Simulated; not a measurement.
With PBE (plane waves, PAW), Mg₂Si in the fluorite or antifluorite type structure (Fm-3m) relaxes to a = 6.364 Å. Mg has 4 nearest neighbours from 2.76 Å (tetrahedral); Si has 8 nearest neighbours from 2.76 Å (cubic). Against the elements it lies at -0.16 eV/atom, with no fitted shifts.

The Kohn–Sham gap is 0.22 eV (indirect). The valence maximum lies at Γ and the conduction minimum at X (3 equivalent valleys).

Measured, for comparison: gap (eV) 0.77 [indirect, Γ–X; temperature not stated; as given in Byungki Ryu, Sungjin Park, Eun-Ae Choi et al., Journal of the Korean Physical Society (2019), arXiv:1905.06140] against 0.22; ΔH_f (eV/atom) -0.27 [room temperature; 298 K; as given in Amanda Wang, Ryan Kingsbury, Matthew McDermott et al., Scientific Reports (2021), doi:10.1038/s41598-021-94550-5] against -0.16. The calculation is for a static lattice.

Symmetry was held in the PBE relaxation. The references are the lowest solids computed at this level, not always the standard phases.

Potentials: the later of the program's two PAW sets.
